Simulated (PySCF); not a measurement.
PySCF input (MN15/def2-TZVPD):

```python
from pyscf import gto, scf, dft

mol = gto.M(
    atom='''
    C    -0.00000000   -0.00000000   -0.62165074
    C     0.00000000    0.00000000    0.62165074
    H     0.00000000    0.00000000    1.70119702
    H    -0.00000000   -0.00000000   -1.70119702
    ''',
    basis='def2-tzvpd',
    charge=1,
    spin=1,
    symmetry='D2h',
    verbose=4,
)

mf = dft.UKS(mol, xc='mn15').density_fit(auxbasis='def2-universal-jkfit')
mf.grids.level = 4
mf.conv_tol = 1e-9
mf.max_cycle = 100
mf.max_memory = 1500
mf.kernel()
if not mf.converged:
    mf = mf.newton()
    mf.kernel(mf.make_rdm1())
mf.analyze()
```

Output:

```
PySCF version 2.14.0

[INPUT] verbose = 4
[INPUT] num. atoms = 4
[INPUT] num. electrons = 13
[INPUT] charge = 1
[INPUT] spin (= nelec alpha-beta = 2S) = 1
[INPUT] symmetry D2h subgroup None
[INPUT] Mole.unit = angstrom
[INPUT] Symbol           X                Y                Z      unit          X                Y                Z       unit  Magmom
[INPUT]  1 C      0.000000000000   0.000000000000  -0.621650740000 AA    0.000000000000   0.000000000000  -1.174749643733 Bohr   0.0
[INPUT]  2 C      0.000000000000   0.000000000000   0.621650740000 AA    0.000000000000   0.000000000000   1.174749643733 Bohr   0.0
[INPUT]  3 H      0.000000000000   0.000000000000   1.701197020000 AA    0.000000000000   0.000000000000   3.214796451726 Bohr   0.0
[INPUT]  4 H      0.000000000000   0.000000000000  -1.701197020000 AA    0.000000000000   0.000000000000  -3.214796451726 Bohr   0.0

nuclear repulsion = 24.0939303373249
point group symmetry = Dooh, use subgroup D2h
symmetry origin: [0. 0. 0.]
symmetry axis x: [1. 0. 0.]
symmetry axis y: [0. 1. 0.]
symmetry axis z: [0. 0. 1.]
num. orbitals of irrep Ag = 22
num. orbitals of irrep B1g = 4
num. orbitals of irrep B2g = 10
num. orbitals of irrep B3g = 10
num. orbitals of irrep Au = 4
num. orbitals of irrep B1u = 22
num. orbitals of irrep B2u = 10
num. orbitals of irrep B3u = 10
number of shells = 36
number of NR pGTOs = 126
number of NR cGTOs = 92
basis = def2-tzvpd
ecp = {}

******** <class 'pyscf.df.df_jk.DFSymAdaptedUKS'> ********
method = DFSymAdaptedUKS
initial guess = minao
damping factor = 0
level_shift factor = 0
DIIS = <class 'pyscf.scf.diis.CDIIS'>
diis_start_cycle = 1
diis_space = 8
diis_damp = 0
SCF conv_tol = 1e-09
SCF conv_tol_grad = None
SCF max_cycles = 100
direct_scf = False
number electrons alpha = 7  beta = 6
XC library pyscf.dft.libxc version 7.1.2
    S. Lehtola, C. Steigemann, M. J. T. Oliveira, and M. A. L. Marques,  SoftwareX 7, 1–5 (2018)
XC functionals = mn15
    H. S. Yu, X. He, S. L. Li, and D. G. Truhlar,  Chem. Sci. 7, 5032–5051 (2016)
    H. S. Yu, X. He, S. L. Li, and D. G. Truhlar,  Chem. Sci. 7, 5032–5051 (2016)
radial grids:
    Treutler-Ahlrichs [JCP 102, 346 (1995); DOI:10.1063/1.469408] (M4) radial grids

becke partition: Becke, JCP 88, 2547 (1988); DOI:10.1063/1.454033
pruning grids: <function nwchem_prune>
grids dens level: 4
[...]
beta  HOMO (B2u) = -0.662534503530195  LUMO (B3u) = -0.481716245850882
  HOMO = -0.66253450353  LUMO = -0.481716245851  gap/eV = 4.92032
Extra cycle  E= -76.8466643974158  delta_E= -1.17e-12  |g|= 3.76e-07  |ddm|= 1.75e-05
converged SCF energy = -76.8466643974158  <S^2> = 0.7520822  2S+1 = 2.0020811
**** SCF Summaries ****
Total Energy =                         -76.846664397415751
Nuclear Repulsion Energy =              24.093930337324892
One-electron Energy =                 -145.642939116312391
Two-electron Energy =                   44.702344381571741
Two-electron Coulomb Energy =           55.754069706898974
DFT Exchange-Correlation Energy =      -11.051725325327235
HOMO-LUMO gap [eV] =                     4.920315409175615
Wave-function symmetry = B3u
alpha occupancy for each irrep:     Ag  B1g  B2g  B3g   Au  B1u  B2u  B3u
                                     3    0    0    0    0    2    1    1
beta  occupancy for each irrep:     Ag  B1g  B2g  B3g   Au  B1u  B2u  B3u
                                     3    0    0    0    0    2    1    0
**** MO energy ****
alpha MO #1 (Ag #1), energy= -10.4433829875446 occ= 1
alpha MO #2 (B1u #1), energy= -10.4410822662291 occ= 1
alpha MO #3 (Ag #2), energy= -1.17269805356764 occ= 1
alpha MO #4 (B1u #2), energy= -0.933730244559555 occ= 1
alpha MO #5 (Ag #3), energy= -0.86621294137208 occ= 1
alpha MO #6 (B3u #1), energy= -0.704922515297312 occ= 1
alpha MO #7 (B2u #1), energy= -0.679436947010782 occ= 1
alpha MO #8 (B2g #1), energy= -0.29312732080997 occ= 0
alpha MO #9 (B3g #1), energy= -0.261384049809218 occ= 0
alpha MO #10 (B1u #3), energy= -0.136582925694878 occ= 0
alpha MO #11 (Ag #4), energy= -0.116879445314151 occ= 0
alpha MO #12 (Ag #5), energy= -0.0946012219710113 occ= 0
alpha MO #13 (B1u #4), energy= -0.0354932293311911 occ= 0
alpha MO #14 (B3u #2), energy= -0.015270355486721 occ= 0
alpha MO #15 (B2u #2), energy= -0.00633277471779015 occ= 0
alpha MO #16 (B1g #1), energy= 0.0174313294358437 occ= 0
alpha MO #17 (Ag #6), energy= 0.0174817576714936 occ= 0
alpha MO #18 (B2g #2), energy= 0.0460047439702625 occ= 0
alpha MO #19 (B3g #2), energy= 0.0553612527512467 occ= 0
alpha MO #20 (Ag #7), energy= 0.0823925845488063 occ= 0
alpha MO #21 (B1u #5), energy= 0.102700682999426 occ= 0
alpha MO #22 (Ag #8), energy= 0.110319059451093 occ= 0
alpha MO #23 (B3u #3), energy= 0.122834099702245 occ= 0
alpha MO #24 (B2u #3), energy= 0.134131033388304 occ= 0
alpha MO #25 (B1u #6), energy= 0.148688251354915 occ= 0
alpha MO #26 (Au #1), energy= 0.158001414196014 occ= 0
alpha MO #27 (B1u #7), energy= 0.159603214060341 occ= 0
alpha MO #28 (B2g #3), energy= 0.22670360388998 occ= 0
alpha MO #29 (B3g #3), energy= 0.229767819492331 occ= 0
alpha MO #30 (B3u #4), energy= 0.312340198354369 occ= 0
alpha MO #31 (B2u #4), energy= 0.318678013374538 occ= 0
alpha MO #32 (Ag #9), energy= 0.321972415317866 occ= 0
alpha MO #33 (B1u #8), energy= 0.361090094646183 occ= 0
alpha MO #34 (B2g #4), energy= 0.406944953696939 occ= 0
alpha MO #35 (B3g #4), energy= 0.422750554991121 occ= 0
alpha MO #36 (Ag #10), energy= 0.446058584702158 occ= 0
alpha MO #37 (B1u #9), energy= 0.480765103768043 occ= 0
alpha MO #38 (Ag #11), energy= 0.50494939599458 occ= 0
alpha MO #39 (B1g #2), energy= 0.50529877135871 occ= 0
alpha MO #40 (Ag #12), energy= 0.519562091279788 occ= 0
alpha MO #41 (B1u #10), energy= 0.637801833401667 occ= 0
alpha MO #42 (B3u #5), energy= 0.661452807128289 occ= 0
alpha MO #43 (B2u #5), energy= 0.679534736915756 occ= 0
alpha MO #44 (B1u #11), energy= 0.750055879707065 occ= 0
alpha MO #45 (Au #2), energy= 0.756036918703743 occ= 0
alpha MO #46 (B1u #12), energy= 0.756086370195872 occ= 0
alpha MO #47 (B2g #5), energy= 0.893206317467764 occ= 0
alpha MO #48 (B3g #5), energy= 0.911426196806727 occ= 0
alpha MO #49 (B3u #6), energy= 1.10467121691571 occ= 0
alpha MO #50 (Ag #13), energy= 1.13362363970338 occ= 0
alpha MO #51 (B2u #6), energy= 1.16052678953503 occ= 0
alpha MO #52 (B1u #13), energy= 1.39868659824976 occ= 0
alpha MO #53 (Ag #14), energy= 1.44658084812263 occ= 0
alpha MO #54 (B2g #6), energy= 1.49411232325983 occ= 0
alpha MO #55 (B3g #6), energy= 1.54462358684978 occ= 0
alpha MO #56 (B1u #14), energy= 1.57500328311939 occ= 0
alpha MO #57 (B3u #7), energy= 1.69364355299849 occ= 0
alpha MO #58 (Ag #15), energy= 1.69810291930868 occ= 0
alpha MO #59 (B2u #7), energy= 1.70976838991767 occ= 0
alpha MO #60 (B1u #15), energy= 2.04113392925543 occ= 0
alpha MO #61 (Ag #16), energy= 2.09134114777363 occ= 0
alpha MO #62 (B1g #3), energy= 2.09311783351501 occ= 0
alpha MO #63 (B3u #8), energy= 2.11420019379288 occ= 0
alpha MO #64 (B2u #8), energy= 2.11456138930452 occ= 0
alpha MO #65 (B2g #7), energy= 2.16140783641697 occ= 0
alpha MO #66 (B3g #7), energy= 2.17961044566891 occ= 0
alpha MO #67 (Ag #17), energy= 2.37864892515923 occ= 0
alpha MO #68 (B3u #9), energy= 2.38703327413628 occ= 0
alpha MO #69 (B2u #9), energy= 2.42677322003184 occ= 0
alpha MO #70 (B2g #8), energy= 2.47917867467825 occ= 0
alpha MO #71 (B3g #8), energy= 2.47975844138441 occ= 0
alpha MO #72 (Ag #18), energy= 2.59668341397491 occ= 0
alpha MO #73 (B1u #16), energy= 2.60985128060809 occ= 0
alpha MO #74 (B1g #4), energy= 2.63991472811794 occ= 0
alpha MO #75 (Ag #19), energy= 2.64656594152435 occ= 0
alpha MO #76 (B2g #9), energy= 2.67099674399756 occ= 0
alpha MO #77 (B3g #9), energy= 2.70536725373368 occ= 0
alpha MO #78 (B1u #17), energy= 2.73124766711032 occ= 0
alpha MO #79 (Au #3), energy= 2.73655372800048 occ= 0
alpha MO #80 (B1u #18), energy= 2.9697387926503 occ= 0
alpha MO #81 (B1u #19), energy= 3.07932644898834 occ= 0
alpha MO #82 (Au #4), energy= 3.08064575961124 occ= 0
alpha MO #83 (Ag #20), energy= 3.30751294075137 occ= 0
alpha MO #84 (B3u #10), energy= 3.33781957217872 occ= 0
alpha MO #85 (B2u #10), energy= 3.40815868749277 occ= 0
alpha MO #86 (B2g #10), energy= 4.15360053887966 occ= 0
alpha MO #87 (B3g #10), energy= 4.2554713145444 occ= 0
alpha MO #88 (B1u #20), energy= 4.2628884879209 occ= 0
alpha MO #89 (B1u #21), energy= 4.51904181455641 occ= 0
alpha MO #90 (Ag #21), energy= 4.98899840024876 occ= 0
alpha MO #91 (Ag #22), energy= 21.0321630621076 occ= 0
alpha MO #92 (B1u #22), energy= 21.5390403430157 occ= 0
beta  MO #1 (Ag #1), energy= -10.4399697377859 occ= 1
beta  MO #2 (B1u #1), energy= -10.4382958320654 occ= 1
beta  MO #3 (Ag #2), energy= -1.12492269012719 occ= 1
beta  MO #4 (B1u #2), energy= -0.917107134014088 occ= 1
beta  MO #5 (Ag #3), energy= -0.856316477154401 occ= 1
beta  MO #6 (B2u #1), energy= -0.662534503530195 occ= 1
beta  MO #7 (B3u #1), energy= -0.481716245850882 occ= 0
beta  MO #8 (B3g #1), energy= -0.258167531991029 occ= 0
beta  MO #9 (B2g #1), energy= -0.218645101795703 occ= 0
beta  MO #10 (B1u #3), energy= -0.130583621884256 occ= 0
```
